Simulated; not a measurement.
A calculation on anti-La2O3-type Mg3Sb2 returned lattice constant a 4.595 Å, lattice parameter c 7.274 Å, equilibrium volume per atom 26.60 Å³/atom, formation enthalpy -0.379 eV/atom.

For reference: lattice constant a 4.562 Å (measured, 299 K, not corrected to a static lattice; as tabulated in arXiv:1807.00599); lattice parameter c 7.229 Å (measured, 299 K, not corrected to a static lattice; as tabulated in arXiv:1807.00599); formation enthalpy -0.49 eV/atom (measured, 298 K, no zero-point or thermal correction, sources range from -0.622 to -0.490; as tabulated in Zhang et al. (2018), doi:10.1038/s41524-018-0065-z).

### Question
Which level of theory produced these numbers?
A) r²SCAN
B) PBE
C) HSE06
D) PBE-D3(BJ)

### Answer
B, PBE

The others give: r²SCAN 4.567 Å, 7.246 Å, 26.18 Å³/atom, -0.496 eV/atom; PBE-D3(BJ) 4.520 Å, 7.141 Å, 25.27 Å³/atom, -0.371 eV/atom; HSE06 4.568 Å, 7.210 Å, 26.06 Å³/atom, -0.479 eV/atom.

Unless a cell is named, each level is at its own relaxed cell (HSE06 26.06, PBE 26.60, PBE-D3(BJ) 25.27, r²SCAN 26.18 Å³/atom).

Caveats: Mg3Sb2 is a semiconductor, but its formation enthalpy is taken against metallic Mg and semimetallic Sb, where hybrids are sensitive to the k mesh and can open a false gap (HSE06). The program's density-functional and Hartree–Fock values are scalar-relativistic unless marked +SOC, with PAW data made under PBE.
